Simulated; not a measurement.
# CH₂ (triplet): relaxing a cheap start

Where does this start of CH₂ (triplet) end when it is relaxed?

Method: UKS PBE0/def2-SVP; program: unnamed code, Gaussian basis.

### Step 1. Where the work starts

3 atoms, charge 0, spin multiplicity 3.

Atoms are counted from 1 here; the program's logs count them from 0.

Bond lengths: C1–H2 1.103 Å, C1–H3 1.103 Å. Angles: H2–C1–H3 114.4°.

The start is a generated structure. Sticks and bond lists go by distance. 

### Step 2. Relaxation

in.yaml

```yaml
crystal:
  periodic: [false, false, false]
  atoms:
    - {symbol: C, position_ang: [0.004240, -0.000010, -0.002300]}
    - {symbol: H, position_ang: [-0.545670, 0.546590, -0.786890]}
    - {symbol: H, position_ang: [-0.150630, -1.092050, -0.014660]}
basis:
  gaussian: {orbitals: def2-SVP}
magnetization: {spin_polarized: true, initial_magnetization: 2}
hamiltonian: {xc: pbe0}
relax: {f_tol: 0.01, max_steps: 150}
```

On the command line:

```sh
dft run in.yaml --threads 1 --pin off --events-out ev --progress --plain --max-ram 24576MiB --backend cuda --devices 0, --max-vram 18GiB
```

The program printed:

```text
Functional definition: PBE0
  name "PBE0"
  cite "Adamo & Barone, J. Chem. Phys. 110, 6158 (1999) doi:10.1063/1.478522"
  cite "Perdew, Burke & Ernzerhof, Phys. Rev. Lett. 77, 3865 (1996) doi:10.1103/PhysRevLett.77.3865"
  parent pbe
  parameter a = 0.25
  parameter kappa = 0.804
  parameter beta = 0.06672455060314922
  exchange = (1 - a)*pbe_x(kappa = kappa, mu = beta*pi^2/3) + a*exact_x
  correlation = pbe_c(beta = beta)
275 factors; integrals over basis functions are off by at most 4.8e-4 eV
mean field evaluation 1: about -1062.2063 eV, gradient 1.2e1 eV
mean field evaluation 2: about -1062.6006 eV, gradient 8.6e0 eV
mean field evaluation 4: about -1063.0312 eV, gradient 2.0e-1 eV
mean field evaluation 8: about -1063.0308 eV, gradient 1.0e-3 eV
mean field -1063.03079292 eV, -39.0656610917 hartree, gradient 1.9e-5 eV, S^2 2.005131; 0 other end points of the search recorded, 0 dependent functions left out
the calculation of the forces begins
reference -1063.03080667 eV, -39.0656615970 hartree; 5, 3 occupied and 19, 21 virtual orbitals, 275 factors
relax step   1: F+E_penalty+E_count = -1063.03079292 eV  Δ(F+E_penalty+E_count) = +0.000e0 eV  max|allowed force component| = 1.145e0 eV/Å  Δτ_max = 0.0000 Å  (22 SCF iters, accepted)
these checks for a lower state are left out or cut short: starts, cluster_reference, orbital_swaps, neighbouring_geometries, increment
275 factors; integrals over basis functions are off by at most 4.3e-4 eV
mean field evaluation 16: about -1063.1660 eV, gradient 2.8e-2 eV
mean field -1063.16599889 eV, -39.0706298193 hartree, gradient 2.9e-5 eV, S^2 2.006080; 0 other end points of the search recorded, 0 dependent functions left out
the calculation of the forces begins
reference -1063.16601300 eV, -39.0706303378 hartree; 5, 3 occupied and 19, 21 virtual orbitals, 275 factors
relax step   2: F+E_penalty+E_count = -1063.16599889 eV  Δ(F+E_penalty+E_count) = -1.352e-1 eV  max|allowed force component| = 5.645e-1 eV/Å  Δτ_max = 0.0722 Å  (22 SCF iters, accepted)
these checks for a lower state are left out or cut short: starts, cluster_reference, orbital_swaps, neighbouring_geometries, increment
275 factors; integrals over basis functions are off by at most 3.9e-4 eV
mean field -1063.18608650 eV, -39.0713680253 hartree, gradient 1.5e-5 eV, S^2 2.006402; 0 other end points of the search recorded, 0 dependent functions left out
the calculation of the forces begins
reference -1063.18610061 eV, -39.0713685440 hartree; 5, 3 occupied and 19, 21 virtual orbitals, 275 factors
relax step   3: F+E_penalty+E_count = -1063.18608650 eV  Δ(F+E_penalty+E_count) = -2.009e-2 eV  max|allowed force component| = 1.218e-1 eV/Å  Δτ_max = 0.0275 Å  (22 SCF iters, accepted)
these checks for a lower state are left out or cut short: starts, cluster_reference, orbital_swaps, neighbouring_geometries, increment
275 factors; integrals over basis functions are off by at most 3.8e-4 eV
mean field -1063.18910743 eV, -39.0714790426 hartree, gradient 1.1e-5 eV, S^2 2.006707; 0 other end points of the search recorded, 0 dependent functions left out
the calculation of the forces begins
reference -1063.18912156 eV, -39.0714795620 hartree; 5, 3 occupied and 19, 21 virtual orbitals, 275 factors
relax step   4: F+E_penalty+E_count = -1063.18910743 eV  Δ(F+E_penalty+E_count) = -3.021e-3 eV  max|allowed force component| = 2.528e-2 eV/Å  Δτ_max = 0.0134 Å  (22 SCF iters, accepted)
these checks for a lower state are left out or cut short: starts, cluster_reference, orbital_swaps, neighbouring_geometries, increment
275 factors; integrals over basis functions are off by at most 3.8e-4 eV
mean field evaluation 32: about -1063.1897 eV, gradient 1.1e-1 eV
mean field -1063.18926272 eV, -39.0714847494 hartree, gradient 1.0e-5 eV, S^2 2.006799; 0 other end points of the search recorded, 0 dependent functions left out
the calculation of the forces begins
reference -1063.18927686 eV, -39.0714852689 hartree; 5, 3 occupied and 19, 21 virtual orbitals, 275 factors
relax step   5: F+E_penalty+E_count = -1063.18926272 eV  Δ(F+E_penalty+E_count) = -1.553e-4 eV  max|allowed force component| = 5.614e-4 eV/Å  Δτ_max = 0.0040 Å  (20 SCF iters, accepted)
275 factors; integrals over basis functions are off by at most 3.8e-4 eV
mean field -1063.18926272 eV, -39.0714847494 hartree, gradient 1.0e-5 eV, S^2 2.006799; 1 other end points of the search recorded, 0 dependent functions left out
the calculation of the forces begins
reference -1063.18927686 eV, -39.0714852689 hartree; 5, 3 occupied and 19, 21 virtual orbitals, 275 factors
Total energy: -1063.18927686 eV, -39.0714852689 hartree
Atom 0 at    -0.064167    -0.052944    -0.079655 Å, force    -0.000481    -0.000361    -0.000546 eV/Å
Atom 1 at    -0.527853     0.641037    -0.780247 Å, force     0.000334    -0.000200     0.000454 eV/Å
Atom 2 at    -0.100039    -1.133563     0.056052 Å, force     0.000147     0.000561     0.000092 eV/Å
Dipole moment:    -0.077156    -0.059716    -0.087246 e Å
```

Run time: 19 s. Hardware: 1 × NVIDIA H100 80GB HBM3 with 1 thread of AMD EPYC 7R13 (Zen 3), shared host; peak host memory 1.6 GiB.

Relaxation path:

```csv
step,energy from step 1 (eV),largest force component (eV/Å)
1,0.0000,1.1449
2,-0.1352,0.5645
3,-0.1553,0.1218
4,-0.1583,0.0253
5,-0.1585,0.0006
```

Bonds that changed most:

```csv
bond,before (Å),after (Å),change (Å)
C1–H2,1.103,1.090,-0.013
C1–H3,1.103,1.090,-0.013
```

Mulliken charges at the end point, from the report:

```csv
atom,value (e)
C1,-0.19
H2,0.10
H3,0.10
```

At the end: Bond lengths: C1–H2 1.090 Å, C1–H3 1.090 Å. Angles: H2–C1–H3 134.2°.

### Step 3. Summary of results

```
                  quantity          value
                     steps              5
             energy gained       0.158 eV
shift from the start (rms)        0.103 Å
              total energy  -1063.1893 eV
             dipole moment         0.63 D
                      ⟨S²⟩          2.007
```

The bonds of the start are those of the end. C1–H2 went from 1.103 to 1.090 Å. No vibrations were run, so this is a stationary point, not a proven minimum, and this spin need not be the ground state's.
